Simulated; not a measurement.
# BeS+ (doublet): B3LYP, wB97X-V over a scan of the distance S1–Be2, cc-pVDZ, part 2 of 2

Gaussian basis; cc-pVDZ, all electrons in the functionals. Earlier steps stand in the parts before.

## (16) wB97X-V, 2.069 Å

in.yaml reads:

```yaml
crystal:
  periodic: [false, false, false]
  atoms:
    - {symbol: S, position_ang: [0.000000, 0.000000, 0.000000]}
    - {symbol: Be, position_ang: [0.000000, 0.000000, 2.069000]}
basis:
  gaussian: {orbitals: cc-pVDZ}
total_charge: 1
magnetization: {spin_polarized: true, initial_magnetization: 1}
hamiltonian: {xc: {name: wB97X-V}}
```

Run with:

```bash
> dft run in.yaml --threads 1 --pin off --events-out ev --progress --plain --max-ram 2393MiB
```

Standard output, cut to the lines that bear on the results:

```text
Functional definition: wB97X-V
  name "wB97X-V"
  cite "Mardirossian & Head-Gordon, Phys. Chem. Chem. Phys. 16, 9904 (2014) doi:10.1039/C3CP54374A"
  cite "Becke, J. Chem. Phys. 107, 8554 (1997) doi:10.1063/1.475007"
  cite "Vydrov & Van Voorhis, J. Chem. Phys. 133, 244103 (2010) doi:10.1063/1.3521275"
[...]
      + integral(e_c_pw_opposite_spin*poly(b97_u_opposite, cos0, cos1)) + vv10(b, c)
322 factors; integrals over basis functions are off by at most 7.2e-4 eV
108 factors; integrals over basis functions are off by at most 2.5e-5 eV
[...]
mean field -11224.17309042 eV, -412.4807530552 hartree, gradient 4.2e-5 eV, S^2 0.754251; 1 other end points of the search recorded, 0 dependent functions left out
reference -11224.17308908 eV, -412.4807530060 hartree; 10, 9 occupied and 22, 23 virtual orbitals, 322 factors
Total energy: -11224.17308908 eV, -412.4807530060 hartree
```

Run time: 3.5 s. Hardware: 1 thread of Arm Neoverse V2, shared host.

From the report: ⟨S²⟩ of the determinant 0.754 (pure doublet: 0.75).

From 1.843 Å: +0.370 eV.

## (17) wB97X-V, 2.262 Å

in.yaml: that of step 16 with these lines changed.

```diff
@@ -4,3 +4,3 @@
     - {symbol: S, position_ang: [0.000000, 0.000000, 0.000000]}
-    - {symbol: Be, position_ang: [0.000000, 0.000000, 2.069000]}
+    - {symbol: Be, position_ang: [0.000000, 0.000000, 2.262000]}
 basis:
```

The command is unchanged.

Standard output, cut to the lines that bear on the results:

```text
Functional definition: wB97X-V
  name "wB97X-V"
  cite "Mardirossian & Head-Gordon, Phys. Chem. Chem. Phys. 16, 9904 (2014) doi:10.1039/C3CP54374A"
  cite "Becke, J. Chem. Phys. 107, 8554 (1997) doi:10.1063/1.475007"
  cite "Vydrov & Van Voorhis, J. Chem. Phys. 133, 244103 (2010) doi:10.1063/1.3521275"
[...]
      + integral(e_c_pw_opposite_spin*poly(b97_u_opposite, cos0, cos1)) + vv10(b, c)
322 factors; integrals over basis functions are off by at most 1.0e-3 eV
108 factors; integrals over basis functions are off by at most 2.6e-5 eV
[...]
mean field -11223.55563059 eV, -412.4580618248 hartree, gradient 2.5e-5 eV, S^2 0.757992; 1 other end points of the search recorded, 0 dependent functions left out
reference -11223.55562925 eV, -412.4580617757 hartree; 10, 9 occupied and 22, 23 virtual orbitals, 322 factors
Total energy: -11223.55562925 eV, -412.4580617757 hartree
```

Wall time 4.5 s (1 thread of Arm Neoverse V2, shared host).

From the report: ⟨S²⟩ of the determinant 0.758 (pure doublet: 0.75).

From 1.843 Å: +0.987 eV.

## (18) wB97X-V, 2.501 Å

in.yaml: that of step 17 with these lines changed.

```diff
@@ -4,3 +4,3 @@
     - {symbol: S, position_ang: [0.000000, 0.000000, 0.000000]}
-    - {symbol: Be, position_ang: [0.000000, 0.000000, 2.262000]}
+    - {symbol: Be, position_ang: [0.000000, 0.000000, 2.501000]}
 basis:
```

Same command.

Standard output, cut to the lines that bear on the results:

```text
Functional definition: wB97X-V
  name "wB97X-V"
  cite "Mardirossian & Head-Gordon, Phys. Chem. Chem. Phys. 16, 9904 (2014) doi:10.1039/C3CP54374A"
  cite "Becke, J. Chem. Phys. 107, 8554 (1997) doi:10.1063/1.475007"
  cite "Vydrov & Van Voorhis, J. Chem. Phys. 133, 244103 (2010) doi:10.1063/1.3521275"
[...]
      + integral(e_c_pw_opposite_spin*poly(b97_u_opposite, cos0, cos1)) + vv10(b, c)
322 factors; integrals over basis functions are off by at most 1.1e-3 eV
108 factors; integrals over basis functions are off by at most 2.6e-5 eV
[...]
mean field -11222.74810452 eV, -412.4283857893 hartree, gradient 8.7e-6 eV, S^2 0.820368; 4 other end points of the search recorded, 0 dependent functions left out
reference -11222.74810343 eV, -412.4283857492 hartree; 10, 9 occupied and 22, 23 virtual orbitals, 322 factors
Total energy: -11222.74810343 eV, -412.4283857492 hartree
```

It took 7 s on 1 thread of Arm Neoverse V2, shared host.

From the report: ⟨S²⟩ of the determinant 0.820 (pure doublet: 0.75).

From 1.843 Å: +1.795 eV.

## (19) wB97X-V, 2.891 Å

in.yaml: that of step 18 with these lines changed.

```diff
@@ -4,3 +4,3 @@
     - {symbol: S, position_ang: [0.000000, 0.000000, 0.000000]}
-    - {symbol: Be, position_ang: [0.000000, 0.000000, 2.501000]}
+    - {symbol: Be, position_ang: [0.000000, 0.000000, 2.891000]}
 basis:
```

Same command.

Standard output, cut to the lines that bear on the results:

```text
Functional definition: wB97X-V
  name "wB97X-V"
  cite "Mardirossian & Head-Gordon, Phys. Chem. Chem. Phys. 16, 9904 (2014) doi:10.1039/C3CP54374A"
  cite "Becke, J. Chem. Phys. 107, 8554 (1997) doi:10.1063/1.475007"
  cite "Vydrov & Van Voorhis, J. Chem. Phys. 133, 244103 (2010) doi:10.1063/1.3521275"
[...]
      + integral(e_c_pw_opposite_spin*poly(b97_u_opposite, cos0, cos1)) + vv10(b, c)
322 factors; integrals over basis functions are off by at most 6.9e-4 eV
109 factors; integrals over basis functions are off by at most 2.8e-5 eV
[...]
mean field -11222.27931401 eV, -412.4111580558 hartree, gradient 1.5e-5 eV, S^2 1.753140; 4 other end points of the search recorded, 0 dependent functions left out
reference -11222.27931458 eV, -412.4111580765 hartree; 10, 9 occupied and 22, 23 virtual orbitals, 322 factors
Total energy: -11222.27931458 eV, -412.4111580765 hartree
```

Run time: 9 s. Hardware: 1 thread of Arm Neoverse V2, shared host.

From the report: ⟨S²⟩ of the determinant 1.753 (pure doublet: 0.75). The determinant is far from a pure spin state, so its energy mixes those of several spin states (harmless only where they are near-degenerate, as at dissociation).

From 1.843 Å: +2.264 eV.

## (20) wB97X-V, 3.478 Å

in.yaml: that of step 19 with these lines changed.

```diff
@@ -4,3 +4,3 @@
     - {symbol: S, position_ang: [0.000000, 0.000000, 0.000000]}
-    - {symbol: Be, position_ang: [0.000000, 0.000000, 2.891000]}
+    - {symbol: Be, position_ang: [0.000000, 0.000000, 3.478000]}
 basis:
```

Same command.

Standard output, cut to the lines that bear on the results:

```text
Functional definition: wB97X-V
  name "wB97X-V"
  cite "Mardirossian & Head-Gordon, Phys. Chem. Chem. Phys. 16, 9904 (2014) doi:10.1039/C3CP54374A"
  cite "Becke, J. Chem. Phys. 107, 8554 (1997) doi:10.1063/1.475007"
  cite "Vydrov & Van Voorhis, J. Chem. Phys. 133, 244103 (2010) doi:10.1063/1.3521275"
[...]
      + integral(e_c_pw_opposite_spin*poly(b97_u_opposite, cos0, cos1)) + vv10(b, c)
322 factors; integrals over basis functions are off by at most 4.9e-4 eV
109 factors; integrals over basis functions are off by at most 2.9e-5 eV
[...]
mean field -11221.78792345 eV, -412.3930997857 hartree, gradient 7.6e-6 eV, S^2 1.752807; 3 other end points of the search recorded, 0 dependent functions left out
reference -11221.78792387 eV, -412.3930998013 hartree; 10, 9 occupied and 22, 23 virtual orbitals, 322 factors
Total energy: -11221.78792387 eV, -412.3930998013 hartree
```

Run time: 9.5 s. Hardware: 1 thread of Arm Neoverse V2, shared host.

From the report: ⟨S²⟩ of the determinant 1.753 (pure doublet: 0.75). The determinant is far from a pure spin state, so its energy mixes those of several spin states (harmless only where they are near-degenerate, as at dissociation).

From 1.843 Å: +2.755 eV.

## (21) wB97X-V, 4.151 Å

in.yaml: that of step 20 with these lines changed.

```diff
@@ -4,3 +4,3 @@
     - {symbol: S, position_ang: [0.000000, 0.000000, 0.000000]}
-    - {symbol: Be, position_ang: [0.000000, 0.000000, 3.478000]}
+    - {symbol: Be, position_ang: [0.000000, 0.000000, 4.151000]}
 basis:
```

Launched as before.

Standard output, cut to the lines that bear on the results:

```text
Functional definition: wB97X-V
  name "wB97X-V"
  cite "Mardirossian & Head-Gordon, Phys. Chem. Chem. Phys. 16, 9904 (2014) doi:10.1039/C3CP54374A"
  cite "Becke, J. Chem. Phys. 107, 8554 (1997) doi:10.1063/1.475007"
  cite "Vydrov & Van Voorhis, J. Chem. Phys. 133, 244103 (2010) doi:10.1063/1.3521275"
[...]
      + integral(e_c_pw_opposite_spin*poly(b97_u_opposite, cos0, cos1)) + vv10(b, c)
322 factors; integrals over basis functions are off by at most 3.1e-4 eV
109 factors; integrals over basis functions are off by at most 3.1e-5 eV
[...]
mean field -11221.46420675 eV, -412.3812034165 hartree, gradient 1.6e-6 eV, S^2 1.752985; 6 other end points of the search recorded, 0 dependent functions left out
reference -11221.46420733 eV, -412.3812034378 hartree; 10, 9 occupied and 22, 23 virtual orbitals, 322 factors
Total energy: -11221.46420733 eV, -412.3812034378 hartree
```

Run time: 9.5 s. Hardware: 1 thread of Arm Neoverse V2, shared host.

From the report: ⟨S²⟩ of the determinant 1.753 (pure doublet: 0.75). The determinant is far from a pure spin state, so its energy mixes those of several spin states (harmless only where they are near-degenerate, as at dissociation).

From 1.843 Å: +3.079 eV.

## (22) wB97X-V, 4.894 Å

in.yaml: that of step 21 with these lines changed.

```diff
@@ -4,3 +4,3 @@
     - {symbol: S, position_ang: [0.000000, 0.000000, 0.000000]}
-    - {symbol: Be, position_ang: [0.000000, 0.000000, 4.151000]}
+    - {symbol: Be, position_ang: [0.000000, 0.000000, 4.894000]}
 basis:
```

The command is unchanged.

Standard output, cut to the lines that bear on the results:

```text
Functional definition: wB97X-V
  name "wB97X-V"
  cite "Mardirossian & Head-Gordon, Phys. Chem. Chem. Phys. 16, 9904 (2014) doi:10.1039/C3CP54374A"
  cite "Becke, J. Chem. Phys. 107, 8554 (1997) doi:10.1063/1.475007"
  cite "Vydrov & Van Voorhis, J. Chem. Phys. 133, 244103 (2010) doi:10.1063/1.3521275"
[...]
      + integral(e_c_pw_opposite_spin*poly(b97_u_opposite, cos0, cos1)) + vv10(b, c)
322 factors; integrals over basis functions are off by at most 4.8e-4 eV
109 factors; integrals over basis functions are off by at most 3.4e-5 eV
[...]
mean field -11221.31026577 eV, -412.3755461897 hartree, gradient 1.3e-6 eV, S^2 1.753334; 3 other end points of the search recorded, 0 dependent functions left out
reference -11221.31026693 eV, -412.3755462326 hartree; 10, 9 occupied and 22, 23 virtual orbitals, 322 factors
Total energy: -11221.31026693 eV, -412.3755462326 hartree
```

It took 14 s on 1 thread of Arm Neoverse V2, shared host.

From the report: ⟨S²⟩ of the determinant 1.753 (pure doublet: 0.75). The determinant is far from a pure spin state, so its energy mixes those of several spin states (harmless only where they are near-degenerate, as at dissociation).

From 1.843 Å: +3.233 eV.

## (23) wB97X-V, 6.141 Å

in.yaml: that of step 22 with these lines changed.

```diff
@@ -4,3 +4,3 @@
     - {symbol: S, position_ang: [0.000000, 0.000000, 0.000000]}
-    - {symbol: Be, position_ang: [0.000000, 0.000000, 4.894000]}
+    - {symbol: Be, position_ang: [0.000000, 0.000000, 6.141000]}
 basis:
```

The command is unchanged.

Standard output, cut to the lines that bear on the results:

```text
Functional definition: wB97X-V
  name "wB97X-V"
  cite "Mardirossian & Head-Gordon, Phys. Chem. Chem. Phys. 16, 9904 (2014) doi:10.1039/C3CP54374A"
  cite "Becke, J. Chem. Phys. 107, 8554 (1997) doi:10.1063/1.475007"
  cite "Vydrov & Van Voorhis, J. Chem. Phys. 133, 244103 (2010) doi:10.1063/1.3521275"
[...]
      + integral(e_c_pw_opposite_spin*poly(b97_u_opposite, cos0, cos1)) + vv10(b, c)
322 factors; integrals over basis functions are off by at most 2.3e-4 eV
109 factors; integrals over basis functions are off by at most 3.2e-5 eV
[...]
mean field -11221.22755528 eV, -412.3725066353 hartree, gradient 3.0e-6 eV, S^2 1.752369; 3 other end points of the search recorded, 0 dependent functions left out
reference -11221.22756041 eV, -412.3725068240 hartree; 10, 9 occupied and 22, 23 virtual orbitals, 322 factors
Total energy: -11221.22756041 eV, -412.3725068240 hartree
```

Run time: 13 s. Hardware: 1 thread of Arm Neoverse V2, shared host.

From the report: ⟨S²⟩ of the determinant 1.752 (pure doublet: 0.75). The determinant is far from a pure spin state, so its energy mixes those of several spin states (harmless only where they are near-degenerate, as at dissociation).

From 1.843 Å: +3.315 eV.

## (24) Against the wave-function levels

The yardstick is full CI for this spin, exact in this basis with these frozen cores. It comes from earlier runs at the same points. Energies in eV, counted from 1.843 Å; blanks weren't run or aren't comparable.

| level | 1.450 Å | 1.686 Å | 1.843 Å | 2.069 Å | 2.262 Å | 2.501 Å | 2.891 Å | 3.478 Å | 4.151 Å | 4.894 Å | 6.141 Å |
| --- | --- | --- | --- | --- | --- | --- | --- | --- | --- | --- | --- |
| FCI | 3.189 | 0.406 | 0.000 | 0.263 | 0.787 | 1.465 | 2.069 | 2.564 | 2.860 | 3.009 | 3.095 |
| B3LYP | 2.938 | 0.337 | 0.000 | 0.322 | 0.882 | 1.543 | 2.126 |  |  | 3.007 | 3.021 |
| wB97X-V | 2.939 | 0.322 | 0.000 | 0.370 | 0.987 | 1.795 | 2.264 |  |  | 3.233 | 3.315 |

Largest miss and mean time a point (FCI took 4 min a point; shared hosts):

| level | largest miss (eV) | where | time a point |
| --- | --- | --- | --- |
| B3LYP | -0.251 | 1.450 Å | 2.6 s |
| wB97X-V | +0.329 | 2.501 Å | 7.2 s |

## (25) Results

This closing draws on all 2 parts.

| quantity | value |
| --- | --- |
| span of the FCI curve | 3.189 eV |
| largest miss, B3LYP | -0.251 eV (1.450 Å) |
| largest miss, wB97X-V | +0.329 eV (2.501 Å) |

Of the functionals, B3LYP keep the smallest largest miss at the points compared (at most 0.251 eV) and wB97X-V strays most (0.329 eV, at 2.501 Å). B3LYP, wB97X-V clearly break the spin symmetry at some points (⟨S²⟩ up to 1.00 above the pure value), so energy there is bought with a mixed spin. Functionals and the yardstick converge differently with the basis, so part of each miss in cc-pVDZ is the basis.
